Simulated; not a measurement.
## Os: computed property card

Os:
```yaml
crystal:
  lattice:
    - [2.73783, 0.00000, 0.00000]
    - [-1.36892, 2.37103, 0.00000]
    - [0.00000, 0.00000, 4.31767]
  atoms:
    - { symbol: Os, position: [0.33333, 0.66667, 0.75000] }
    - { symbol: Os, position: [0.66667, 0.33333, 0.25000] }
```

Space group P6_3/mmc (No. 194), hcp (Mg type); conventional cell a = b = 2.738 Å, c = 4.318 Å, α = β = 90.00°, γ = 120.00°.

Method: r²SCAN (plane waves, PAW). The cell and atoms are relaxed at this level. Other levels are named where they apply.

**Cell and energy**

```
Item                  Result
---------------  -----------
Volume per atom     14.01 Å³
Density          22.54 g/cm³
```

**Electronic structure**

```
Item                                                                        Result
------------------------------------  --------------------------------------------
Electronic character                                             metallic (no gap)
Density of states at the Fermi level  0.57 states/eV per atom (mean over ±0.08 eV)
Gap with spin–orbit coupling                                       none (metallic)
```

**Mechanics**

```
Quantity                                                                                      Value
--------------------------------------------  -----------------------------------------------------
Bulk modulus (Birch–Murnaghan fit)                                                          427 GPa
Pressure derivative B′                                                                          4.8
Elastic constants (relaxed ions, GPa)         C11 = 784, C12 = 237, C13 = 233, C33 = 883, C44 = 274
Mechanical stability                                         stable (all eigenvalues of C positive)
Hill bulk and shear moduli                                                          428 and 280 GPa
Young's modulus                                                                             691 GPa
Poisson's ratio                                                                                0.23
Debye temperature from the elastic constants                                                  483 K
```

**Phonons**

```
Item                                           Result
-----------------------------  ----------------------
Highest zone-centre frequency                219 cm⁻¹
Zone-centre stability          no imaginary mode at Γ
```

Measured values beside these (the calculation is for a static lattice, so differences also hold thermal and zero-point effects unless the basis says static lattice):

```tsv
quantity	measured	r²SCAN	basis and source
V (Å³/atom)	13.85	14.01	static lattice; 0 K; as given in K. Lejaeghere, V. Van Speybroeck, G. Van Oost et al., Critical reviews in solid state and materials sciences (2013), arXiv:1204.2733
B₀ (GPa)	425	427	static lattice; 0 K; zero-point energy and finite temperature contributions removed; as given in Vázquez-Parga, Fernández-Martínez, Viñes, J. Chem. Theory Comput. (2023), doi:10.1021/acs.jctc.3c00612
C11 (GPa)	763	784	0 K or low temperature; 0 K; as given in Zhong-Li Liu, Ya-Dong Wei, Xiao-Dong Xu et al., Computational Materials Science (2023), arXiv:2002.00005
C12 (GPa)	228	237	0 K or low temperature; 0 K; as given in Zhong-Li Liu, Ya-Dong Wei, Xiao-Dong Xu et al., Computational Materials Science (2023), arXiv:2002.00005
C13 (GPa)	218	233	0 K or low temperature; 0 K; as given in Zhong-Li Liu, Ya-Dong Wei, Xiao-Dong Xu et al., Computational Materials Science (2023), arXiv:2002.00005
C33 (GPa)	843	883	0 K or low temperature; 0 K; as given in Zhong-Li Liu, Ya-Dong Wei, Xiao-Dong Xu et al., Computational Materials Science (2023), arXiv:2002.00005
C44 (GPa)	269	274	0 K or low temperature; 0 K; as given in Zhong-Li Liu, Ya-Dong Wei, Xiao-Dong Xu et al., Computational Materials Science (2023), arXiv:2002.00005
```

The cell was relaxed with r²SCAN under the symmetry of its start. No spin polarisation was allowed. As this level gives no gap, shear constants depend on the k-mesh and smearing (Fermi–Dirac, 0.1 eV here). As this level gives no gap, phonon frequencies hold no LO–TO term and depend on the k-mesh and smearing (Fermi–Dirac, 0.1 eV here). Axis ratios of metals converge slowly with the k-mesh, so a and c are less sure than the volume. Scalar-relativistic: spin–orbit coupling is off unless named, which matters more the heavier the elements.

Potentials: the later of the program's two PAW sets.
